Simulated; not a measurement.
# B₂HF+ (doublet): one geometry, many settings

What do other methods and options give for B₂HF+ (doublet) at this geometry, and how long do they take?

Method: the settings change from run to run; program: unnamed code, Gaussian basis.

28 further runs of the same task are left out: 12 that didn't finish, 16 set aside as unsound or not needed.

**1. The system**

The geometry is a PBE0/def2-TZVP stationary point (not a proven minimum) of the parent state, kept for this charge and spin.

4 atoms, charge 1, spin multiplicity 2.

Atoms are counted from 1 here; the program's logs count them from 0.

Bond lengths: B1–B2 1.633 Å, B2–F3 1.328 Å, B2–H4 1.205 Å. Angles: B1–B2–F3 125.5°, B1–B2–H4 114.3°, F3–B2–H4 120.2°.

Geometry (Å):

| atom | x (Å) | y (Å) | z (Å) |
| --- | --- | --- | --- |
| B1 | 0.0000 | -0.2860 | 1.6155 |
| B2 | 0.0000 | 0.4445 | 0.1548 |
| F3 | 0.0000 | -0.1777 | -1.0181 |
| H4 | 0.0000 | 1.6488 | 0.2021 |

**2. MRCISD+Q(3,6)/STO-3G**

File in.yaml:

```yaml
crystal:
  periodic: [false, false, false]
  atoms:
    - {symbol: B, position_ang: [0.000000, -0.285996, 1.615495]}
    - {symbol: B, position_ang: [0.000000, 0.444539, 0.154784]}
    - {symbol: F, position_ang: [0.000000, -0.177695, -1.018097]}
    - {symbol: H, position_ang: [0.000000, 1.648828, 0.202133]}
basis:
  gaussian: {orbitals: STO-3G}
total_charge: 1
magnetization: {spin_polarized: false, initial_magnetization: 1}
correlation: {method: fic_mrcisd_q, electrons: outside_noble_gas, active_space: {window: {electrons: 3, orbitals: 6}, states: [{multiplicity: 2, weights: [1, 1, 1]}, {multiplicity: 4, weights: [1]}], root: 0}}
```

On the command line:

```
> dft run in.yaml --threads 1 --pin off --events-out ev --progress --plain --max-ram 2393MiB
```

Output, cut to the lines that bear on the results:

```text
Functional definition: HF
  name "HF"
  cite "Fock, Z. Phys. 61, 126 (1930) doi:10.1007/BF01340294"
  parent pbe
[...]
272 factors; integrals over basis functions are off by at most 5.6e-8 eV
[...]
mean field -4000.39065266 eV, -147.0116449232 hartree, gradient 2.1e-6 eV, S^2 0.750000; 0 other end points of the search recorded, 0 dependent functions left out
reference -4000.39065266 eV, -147.0116449232 hartree; 10, 9 occupied and 6, 7 virtual orbitals, 272 factors
state -4000.97333363 eV, -147.0330580536 hartree
state -3999.20957952 eV, -146.9682412859 hartree
state -3998.22663316 eV, -146.9321186734 hartree
contracted CI cycle   1: correlation 0.00000000 eV, 0.0000000000 hartree, residual 1.08e1 eV
contracted CI cycle   2: correlation -2.13089423 eV, -0.0783089187 hartree, residual 2.94e0 eV
contracted CI cycle   3: correlation -2.39683987 eV, -0.0880822404 hartree, residual 1.21e0 eV
contracted CI cycle   4: correlation -2.44101434 eV, -0.0897056224 hartree, residual 4.95e-1 eV
contracted CI cycle   5: correlation -2.44792476 eV, -0.0899595755 hartree, residual 1.84e-1 eV
contracted CI cycle   6: correlation -2.44882232 eV, -0.0899925605 hartree, residual 6.18e-2 eV
contracted CI cycle   7: correlation -2.44891257 eV, -0.0899958769 hartree, residual 2.10e-2 eV
contracted CI cycle   8: correlation -2.44892262 eV, -0.0899962464 hartree, residual 7.58e-3 eV
[...]
contracted CI cycle   7: correlation -2.54604889 eV, -0.0935655709 hartree, residual 2.44e-2 eV
contracted CI cycle   8: correlation -2.54606508 eV, -0.0935661659 hartree, residual 9.12e-3 eV
contracted CI cycle   9: correlation -2.54606725 eV, -0.0935662456 hartree, residual 3.03e-3 eV
contracted CI cycle  10: correlation -2.54606748 eV, -0.0935662541 hartree, residual 1.18e-3 eV
state -3998.22663316 eV, -146.9321186734 hartree; corrected -4000.97633699 eV, -147.0331684253 hartree
state -3997.14620176 eV, -146.8924135518 hartree
contracted CI cycle   1: correlation 0.00000000 eV, 0.0000000000 hartree, residual 1.15e1 eV
contracted CI cycle   2: correlation -2.51141192 eV, -0.0922926859 hartree, residual 3.45e0 eV
contracted CI cycle   3: correlation -2.97531910 eV, -0.1093409603 hartree, residual 1.76e0 eV
contracted CI cycle   4: correlation -3.11605161 eV, -0.1145127846 hartree, residual 9.90e-1 eV
contracted CI cycle   5: correlation -3.14842491 eV, -0.1157024813 hartree, residual 4.74e-1 eV
contracted CI cycle   6: correlation -3.15562609 eV, -0.1159671199 hartree, residual 1.88e-1 eV
contracted CI cycle   7: correlation -3.15667419 eV, -0.1160056367 hartree, residual 7.12e-2 eV
contracted CI cycle   8: correlation -3.15680130 eV, -0.1160103078 hartree, residual 2.45e-2 eV
contracted CI cycle   9: correlation -3.15681623 eV, -0.1160108567 hartree, residual 9.64e-3 eV
contracted CI cycle  10: correlation -3.15681859 eV, -0.1160109433 hartree, residual 3.24e-3 eV
contracted CI cycle  11: correlation -3.15681884 eV, -0.1160109524 hartree, residual 1.07e-3 eV
state -3997.14620176 eV, -146.8924135518 hartree; corrected -4001.00365954 eV, -147.0341725106 hartree
Total energy: -4003.62992099 eV, -147.1306858385 hartree
```

Run time: 9.5 s. Hardware: 1 thread of Intel Xeon at 2.50GHz, shared host.

From the report: 44 determinants; active occupations (of the averaged states) 1.67, 0.55, 0.51, 0.26, 0.01, 0.01.

**3. MP2 on ROHF/def2-SVP**

File in.yaml:

```yaml
crystal:
  periodic: [false, false, false]
  atoms:
    - {symbol: B, position_ang: [0.000000, -0.285996, 1.615495]}
    - {symbol: B, position_ang: [0.000000, 0.444539, 0.154784]}
    - {symbol: F, position_ang: [0.000000, -0.177695, -1.018097]}
    - {symbol: H, position_ang: [0.000000, 1.648828, 0.202133]}
basis:
  gaussian: {orbitals: def2-SVP}
total_charge: 1
magnetization: {spin_polarized: false, initial_magnetization: 1}
correlation: {method: mp2, electrons: outside_noble_gas}
scf: {lower_state_search: full}
output: {forces: true}
```

Same command.

Output, cut to the lines that bear on the results:

```text
Functional definition: HF
  name "HF"
  cite "Fock, Z. Phys. 61, 126 (1930) doi:10.1007/BF01340294"
  parent pbe
[...]
466 factors; integrals over basis functions are off by at most 1.2e-3 eV
[...]
mean field -4050.77956673 eV, -148.8634033604 hartree, gradient 1.1e-6 eV, S^2 0.750000; 10 other end points of the search recorded, 0 dependent functions left out
[...]
3 core orbitals not correlated: weight in the atoms' cores, before any rotation towards them, 1.000 or more for the frozen orbitals, at most 0.000 for the correlated occupied ones
reference -4050.77956673 eV, -148.8634033604 hartree; 7, 6 occupied and 37, 38 virtual orbitals, 466 factors
second order -7.85106309 eV of doubles, -0.01865169 eV of singles
[...]
Total energy: -4058.64928151 eV, -149.1526100444 hartree
Atom 0 at     0.000000    -0.285996     1.615495 Å, force    -0.000000    -1.547550     2.665425 eV/Å
Atom 1 at     0.000000     0.444539     0.154784 Å, force    -0.000000     1.281985    -4.765205 eV/Å
Atom 2 at     0.000000    -0.177695    -1.018097 Å, force     0.000000     0.398705     1.815481 eV/Å
Atom 3 at     0.000000     1.648828     0.202133 Å, force     0.000000    -0.133140     0.284299 eV/Å
Dipole moment:    -0.000000    -0.060835     1.299852 e Å
```

Run time: 16 s. Hardware: 1 thread of Intel Xeon at 2.50GHz, shared host.

**4. CCSDT on ROHF/STO-3G**

in.yaml: that of step 3 with these lines changed.

```diff
@@ -8,7 +8,5 @@
 basis:
-  gaussian: {orbitals: def2-SVP}
+  gaussian: {orbitals: STO-3G}
 total_charge: 1
 magnetization: {spin_polarized: false, initial_magnetization: 1}
-correlation: {method: mp2, electrons: outside_noble_gas}
-scf: {lower_state_search: full}
-output: {forces: true}
+correlation: {method: ccsdt, electrons: valence}
```

Launched as before.

Output, cut to the lines that bear on the results:

```text
Functional definition: HF
  name "HF"
  cite "Fock, Z. Phys. 61, 126 (1930) doi:10.1007/BF01340294"
  parent pbe
[...]
272 factors; integrals over basis functions are off by at most 5.6e-8 eV
[...]
mean field -4000.39065266 eV, -147.0116449232 hartree, gradient 2.1e-6 eV, S^2 0.750000; 2 other end points of the search recorded, 0 dependent functions left out
[...]
determinant -4000.39065266 eV, -147.0116449232 hartree, with singles and doubles -4003.42297627 eV, -147.1230807604 hartree
determinant -3998.08642241 eV, -146.9269660232 hartree, with singles and doubles -4001.59367161 eV, -147.0558550540 hartree
determinant -3997.33719355 eV, -146.8994323704 hartree, with singles and doubles -4000.71729529 eV, -147.0236488182 hartree
3 core orbitals not correlated: weight in the atoms' cores, before any rotation towards them, 1.000 or more for the frozen orbitals, at most 0.000 for the correlated occupied ones
reference -4000.39065266 eV, -147.0116449232 hartree; 7, 6 occupied and 6, 7 virtual orbitals, 272 factors
second order -2.26390237 eV of doubles, -0.00974262 eV of singles
cycle   1  -2.53392240 eV  change   -2.6e-1 eV  update   1.3e-1
[...]
cycle  26  -3.29044194 eV  change    1.0e-6 eV  update   1.2e-6
Total energy: -4003.68109460 eV, -147.1325664342 hartree
```

Run time: 10 s. Hardware: 1 thread of Intel Xeon at 2.50GHz, shared host.

From the report: correlation -3.2904 eV; T1 0.038; largest double amplitude 0.07.

**5. MRCISD+Q(1,6)/STO-3G**

in.yaml: that of step 4 with these lines changed.

```diff
@@ -11,2 +11,3 @@
 magnetization: {spin_polarized: false, initial_magnetization: 1}
-correlation: {method: ccsdt, electrons: valence}
+hamiltonian: {pseudopotentials: {relativity: none}}
+correlation: {method: fic_mrcisd_q, electrons: outside_noble_gas, active_space: {window: {electrons: 1, orbitals: 6}}}
```

Same command.

Output, cut to the lines that bear on the results:

```text
Functional definition: HF
  name "HF"
  cite "Fock, Z. Phys. 61, 126 (1930) doi:10.1007/BF01340294"
  parent pbe
[...]
212 factors; integrals over basis functions are off by at most 2.1e-4 eV
[...]
mean field -4000.39049997 eV, -147.0116393118 hartree, gradient 2.1e-6 eV, S^2 0.750000; 0 other end points of the search recorded, 0 dependent functions left out
reference -4000.39049997 eV, -147.0116393118 hartree; 10, 9 occupied and 6, 7 virtual orbitals, 212 factors
state -4000.39049997 eV, -147.0116393118 hartree
contracted CI cycle   1: correlation 0.00000000 eV, 0.0000000000 hartree, residual 1.16e1 eV
contracted CI cycle   2: correlation -2.52712034 eV, -0.0928699595 hartree, residual 3.34e0 eV
contracted CI cycle   3: correlation -2.85230430 eV, -0.1048202495 hartree, residual 1.26e0 eV
contracted CI cycle   4: correlation -2.89966143 eV, -0.1065605921 hartree, residual 4.51e-1 eV
contracted CI cycle   5: correlation -2.90467979 eV, -0.1067450134 hartree, residual 1.66e-1 eV
contracted CI cycle   6: correlation -2.90534907 eV, -0.1067696090 hartree, residual 5.55e-2 eV
contracted CI cycle   7: correlation -2.90543087 eV, -0.1067726151 hartree, residual 2.02e-2 eV
contracted CI cycle   8: correlation -2.90544124 eV, -0.1067729962 hartree, residual 7.25e-3 eV
contracted CI cycle   9: correlation -2.90544239 eV, -0.1067730383 hartree, residual 2.24e-3 eV
contracted CI cycle  10: correlation -2.90544250 eV, -0.1067730425 hartree, residual 8.71e-4 eV
state -4000.39049997 eV, -147.0116393118 hartree; corrected -4003.58478925 eV, -147.1290272778 hartree
WARN: 5 active orbitals are nearly empty or full. The corrections depend on them more than the energy does, and are more stable in an active space without them
Total energy: -4003.58478925 eV, -147.1290272778 hartree
```

Wall time 3.6 s (1 thread of Intel Xeon at 2.50GHz, shared host).

From the report: 4 determinants; active occupations 1.00, 0.00, 0.00, 0.00, 0.00, 0.00. The report marks this result as in doubt.

**6. HF/STO-3G**

in.yaml: that of step 5 with these lines changed.

```diff
@@ -11,3 +11,3 @@
 magnetization: {spin_polarized: false, initial_magnetization: 1}
-hamiltonian: {pseudopotentials: {relativity: none}}
-correlation: {method: fic_mrcisd_q, electrons: outside_noble_gas, active_space: {window: {electrons: 1, orbitals: 6}}}
+hamiltonian: {xc: hf}
+output: {orbitals: {seedname: orbitals}}
```

Launched as before.

Output:

```text
Functional definition: HF
  name "HF"
  cite "Fock, Z. Phys. 61, 126 (1930) doi:10.1007/BF01340294"
  parent pbe
  exchange = exact_x
  correlation = 0
212 factors; integrals over basis functions are off by at most 2.1e-4 eV
mean field evaluation 1: about -3995.1820 eV, gradient 3.1e1 eV
mean field evaluation 2: about -3995.2214 eV, gradient 3.1e1 eV
mean field evaluation 4: about -3999.8474 eV, gradient 7.0e0 eV
mean field evaluation 8: about -4000.3900 eV, gradient 2.4e-1 eV
mean field evaluation 16: about -3873.3005 eV, gradient 2.0e2 eV
mean field -4000.39049997 eV, -147.0116393118 hartree, gradient 5.8e-6 eV, S^2 0.750000; 0 other end points of the search recorded, 0 dependent functions left out
reference -4000.39049997 eV, -147.0116393118 hartree; 10, 9 occupied and 6, 7 virtual orbitals, 212 factors
Total energy: -4000.39049997 eV, -147.0116393118 hartree
```

Run time: 0.76 s. Hardware: 1 thread of Intel Xeon at 2.50GHz, shared host.

**7. BCCD on ROHF/cc-pVDZ**

in.yaml: that of step 6 with these lines changed.

```diff
@@ -8,6 +8,6 @@
 basis:
-  gaussian: {orbitals: STO-3G}
+  gaussian: {orbitals: cc-pVDZ}
 total_charge: 1
 magnetization: {spin_polarized: false, initial_magnetization: 1}
-hamiltonian: {xc: hf}
-output: {orbitals: {seedname: orbitals}}
+correlation: {method: bccd, electrons: valence}
+scf: {lower_state_search: full}
```

Launched as before.

Output, cut to the lines that bear on the results:

```text
Functional definition: HF
  name "HF"
  cite "Fock, Z. Phys. 61, 126 (1930) doi:10.1007/BF01340294"
  parent pbe
[...]
435 factors; integrals over basis functions are off by at most 1.0e-3 eV
[...]
mean field -4054.30227119 eV, -148.9928603613 hartree, gradient 2.1e-6 eV, S^2 0.750000; 12 other end points of the search recorded, 0 dependent functions left out
[...]
determinant -4054.30227119 eV, -148.9928603613 hartree, with singles and doubles -4062.91084742 eV, -149.3092197028 hartree
determinant -4052.18609245 eV, -148.9150922271 hartree, with singles and doubles -4061.33108720 eV, -149.2511645854 hartree
determinant -4051.37217824 eV, -148.8851814316 hartree, with singles and doubles -4060.43850023 eV, -149.2183626194 hartree
3 core orbitals not correlated: weight in the atoms' cores, before any rotation towards them, 1.000 or more for the frozen orbitals, at most 0.000 for the correlated occupied ones
reference -4054.30227119 eV, -148.9928603613 hartree; 7, 6 occupied and 37, 38 virtual orbitals, 435 factors
second order -7.88898803 eV of doubles, -0.02146682 eV of singles
cycle   1  -8.58121755 eV  change    2.7e-2 eV  update   1.7e-2
[...]
cycle  12  -8.58215581 eV  change   -8.9e-6 eV  update   1.2e-5
Total energy: -4062.88442699 eV, -149.3082487700 hartree
```

Wall time 28 s (1 thread of Intel Xeon at 2.50GHz, shared host).

From the report: correlation -8.5822 eV; largest double amplitude 0.05.

**8. BCCD on ROHF/cc-pVDZ**

in.yaml: that of step 7 with these lines changed.

```diff
@@ -11,3 +11,3 @@
 magnetization: {spin_polarized: false, initial_magnetization: 1}
-correlation: {method: bccd, electrons: valence}
-scf: {lower_state_search: full}
+correlation: {method: bccd, electrons: outside_noble_gas}
+scf: {lower_state_search: light}
```

The command is unchanged.

Output, cut to the lines that bear on the results:

```text
Functional definition: HF
  name "HF"
  cite "Fock, Z. Phys. 61, 126 (1930) doi:10.1007/BF01340294"
  parent pbe
[...]
435 factors; integrals over basis functions are off by at most 1.0e-3 eV
[...]
mean field -4054.30227119 eV, -148.9928603613 hartree, gradient 2.1e-6 eV, S^2 0.750000; 4 other end points of the search recorded, 0 dependent functions left out
[...]
determinant -4054.30227119 eV, -148.9928603613 hartree, with singles and doubles -4062.91084742 eV, -149.3092197028 hartree
determinant -4052.18609245 eV, -148.9150922271 hartree, with singles and doubles -4061.33108720 eV, -149.2511645854 hartree
determinant -4051.37217824 eV, -148.8851814316 hartree, with singles and doubles -4060.43850023 eV, -149.2183626194 hartree
3 core orbitals not correlated: weight in the atoms' cores, before any rotation towards them, 1.000 or more for the frozen orbitals, at most 0.000 for the correlated occupied ones
reference -4054.30227119 eV, -148.9928603613 hartree; 7, 6 occupied and 37, 38 virtual orbitals, 435 factors
second order -7.88898803 eV of doubles, -0.02146682 eV of singles
cycle   1  -8.58121755 eV  change    2.7e-2 eV  update   1.7e-2
[...]
cycle  12  -8.58215581 eV  change   -8.9e-6 eV  update   1.2e-5
Total energy: -4062.88442699 eV, -149.3082487700 hartree
```

It took 24 s on 1 thread of Intel Xeon at 2.50GHz, shared host.

From the report: correlation -8.5822 eV; largest double amplitude 0.05.

**9. CCSD on UHF/cc-pVDZ**

in.yaml: that of step 8 with these lines changed.

```diff
@@ -10,4 +10,5 @@
 total_charge: 1
-magnetization: {spin_polarized: false, initial_magnetization: 1}
-correlation: {method: bccd, electrons: outside_noble_gas}
-scf: {lower_state_search: light}
+magnetization: {spin_polarized: true, initial_magnetization: 1}
+correlation: {method: ccsd, electrons: all}
+accuracy: high
+scf: {lower_state_search: off}
```

Launched as before.

Output, cut to the lines that bear on the results:

```text
Functional definition: HF
  name "HF"
  cite "Fock, Z. Phys. 61, 126 (1930) doi:10.1007/BF01340294"
  parent pbe
[...]
991 factors; integrals over basis functions are off by at most 3.3e-9 eV
[...]
mean field -4054.34121809 eV, -148.9942916338 hartree, gradient 5.1e-8 eV, S^2 0.754515; 0 other end points of the search recorded, 0 dependent functions left out
reference -4054.34121809 eV, -148.9942916338 hartree; 10, 9 occupied and 37, 38 virtual orbitals, 991 factors
second order -8.03071339 eV of doubles, -0.00000000 eV of singles
cycle   1  -8.27163275 eV  change   -2.4e-1 eV  update   9.6e-2
[...]
cycle  31  -8.71157586 eV  change  -4.8e-10 eV  update   1.9e-9
Total energy: -4063.05279395 eV, -149.3144361417 hartree
Checks for a lower state left out: stability, starts, cluster_reference, orbital_swaps, neighbouring_geometries, increment
```

Wall time 20 s (1 thread of Intel Xeon at 2.50GHz, shared host).

From the report: ⟨S²⟩ of the determinant 0.755 (pure doublet: 0.75); correlation -8.7116 eV; T1 0.022; largest double amplitude 0.05.

**10. CCSD(T) on UHF/cc-pVDZ**

in.yaml: that of step 9 with these lines changed.

```diff
@@ -11,4 +11,3 @@
 magnetization: {spin_polarized: true, initial_magnetization: 1}
-correlation: {method: ccsd, electrons: all}
-accuracy: high
-scf: {lower_state_search: off}
+correlation: {method: ccsd_t, electrons: valence}
+output: {forces: true}
```

Launched as before.

Output, cut to the lines that bear on the results:

```text
Functional definition: HF
  name "HF"
  cite "Fock, Z. Phys. 61, 126 (1930) doi:10.1007/BF01340294"
  parent pbe
[...]
435 factors; integrals over basis functions are off by at most 1.0e-3 eV
[...]
mean field -4054.34118204 eV, -148.9942903088 hartree, gradient 4.0e-6 eV, S^2 0.754515; 6 other end points of the search recorded, 0 dependent functions left out
determinant -4054.34118204 eV, -148.9942903088 hartree, with singles and doubles -4062.91387015 eV, -149.3093307862 hartree
determinant -4052.52159280 eV, -148.9274216374 hartree, with singles and doubles -4061.27572395 eV, -149.2491300234 hartree
determinant -4051.74663120 eV, -148.8989423240 hartree, with singles and doubles -4060.38746168 eV, -149.2164869872 hartree
3 core orbitals not correlated: weight in the atoms' cores, before any rotation towards them, 1.000 or more for the frozen orbitals, at most 0.000 for the correlated occupied ones
reference -4054.34118204 eV, -148.9942903088 hartree; 7, 6 occupied and 37, 38 virtual orbitals, 435 factors
second order -7.88674806 eV of doubles, -0.00000000 eV of singles
cycle   1  -8.57614704 eV  change   -3.5e-3 eV  update   2.5e-3
[...]
cycle  13  -8.57855336 eV  change    9.9e-7 eV  update   7.9e-7
perturbative correction -0.20902430 eV, -0.0076815012 hartree
[...]
Total energy: -4063.12875970 eV, -149.3172278313 hartree
Atom 0 at     0.000000    -0.285996     1.615495 Å, force     0.000000    -1.657534     3.005448 eV/Å
Atom 1 at     0.000000     0.444539     0.154784 Å, force    -0.000000     1.452371    -4.657778 eV/Å
Atom 2 at     0.000000    -0.177695    -1.018097 Å, force    -0.000000     0.116226     1.285275 eV/Å
Atom 3 at     0.000000     1.648828     0.202133 Å, force     0.000000     0.088937     0.367054 eV/Å
Dipole moment:     0.000000    -0.021703     1.205675 e Å
```

Wall time 40 s (1 thread of Intel Xeon at 2.50GHz, shared host).

From the report: ⟨S²⟩ of the determinant 0.755 (pure doublet: 0.75); correlation -8.7876 eV; T1 0.026; largest double amplitude 0.05.

**11. All runs side by side**

Where basis and cores are those of an earlier UCCSDT(Q)/cc-pVDZ run (-4063.1739 eV), and the state is the same kind, the miss against it is given. † marks a result that the program doubts.

| level | correlated | functions | energy (eV) | from UCCSDT(Q) (meV) | time |
| --- | --- | --- | --- | --- | --- |
| MRCISD+Q(3,6)/STO-3G (lowest root of an average) | outside noble gas | 16 | -4003.6299 |  | 9.5 s |
| MP2 on ROHF/def2-SVP | outside noble gas | 47 | -4058.6493 |  | 16 s |
| CCSDT on ROHF/STO-3G | valence | 16 | -4003.6811 |  | 10 s |
| MRCISD+Q(1,6)/STO-3G † | outside noble gas | 16 | -4003.5848 |  | 3.6 s |
| HF/STO-3G |  | 16 | -4000.3905 |  | 0.76 s |
| BCCD on ROHF/cc-pVDZ | valence | 47 | -4062.8844 | 289.5 | 28 s |
| BCCD on ROHF/cc-pVDZ | outside noble gas | 47 | -4062.8844 | 289.5 | 24 s |
| CCSD on UHF/cc-pVDZ | all | 47 | -4063.0528 |  | 20 s |
| CCSD(T) on UHF/cc-pVDZ | valence | 47 | -4063.1288 | 45.2 | 40 s |

**12. Summary of results**

```
quantity                         value
    runs                             9
quickest             HF/STO-3G, 0.76 s
 slowest  CCSD(T) on UHF/cc-pVDZ, 40 s
```

**Reading.** Total energies in different bases, with other cores or another treatment of relativity can't be set against each other. CCSD(T) on UHF/cc-pVDZ took 53 times as long as HF/STO-3G; the jobs differ in more than the method. Among the correlated runs with a miss given, it spans +45 to +290 meV.
